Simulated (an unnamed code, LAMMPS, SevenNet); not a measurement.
**How well does each level of theory give the surface energy (computed: mean of the (100), (110) and (111) faces) of fcc Pd?**

Reference value: 2 J/m² (measured, 0 K, liquid surface tension extrapolated to 0 K by a phenomenological method; average over faces; as tabulated in Patra et al. (2017), arXiv:1702.08515).

**Question.** What do EAM u3, MEAM library.meam-Pd, SevenNet-0, PBE, PBEsol, r²SCAN, HSE06 give, and how far is each from the reference?

**Answer.** 
| level (code) | value (J/m²) | difference (%) |
|---|---|---|
| EAM u3 (LAMMPS) | 1.35 | -32 |
| MEAM library.meam-Pd (LAMMPS) | 1.55 | -22 |
| SevenNet-0 | 1.26 | -37 |
| PBE (unnamed code) | 1.50 | -25 |
| PBEsol (unnamed code) | 1.89 | -5.5 |
| r²SCAN (unnamed code) | 1.71 | -14.5 |
| HSE06 (unnamed code) | 1.45 | -28 |

Closest of the ranked levels: PBEsol (-5.5 %). Farthest off among them: SevenNet-0 (-37 %).

Computed faces are unreconstructed. HSE06: exact exchange on metals is sensitive to the k mesh and can open a false gap. Values are at the level's own relaxed cell; HSE06 at the r²SCAN cell. The unnamed code's density-functional and Hartree–Fock values are scalar-relativistic unless marked +SOC, with PAW data made under PBE.

Empirical potentials (EAM u3, MEAM library.meam-Pd) are fitted to chosen data: where that held the value shown, agreement is built in, and what lay outside the fit can be far off. Machine-learned potentials (SevenNet-0) are trained on DFT data, here PBE and PBE+U runs on bulk crystals: surfaces lie outside that data, so their energies test how well the potential carries over.

Differences are worked out from the printed values.

The unnamed code is an electronic-structure program.
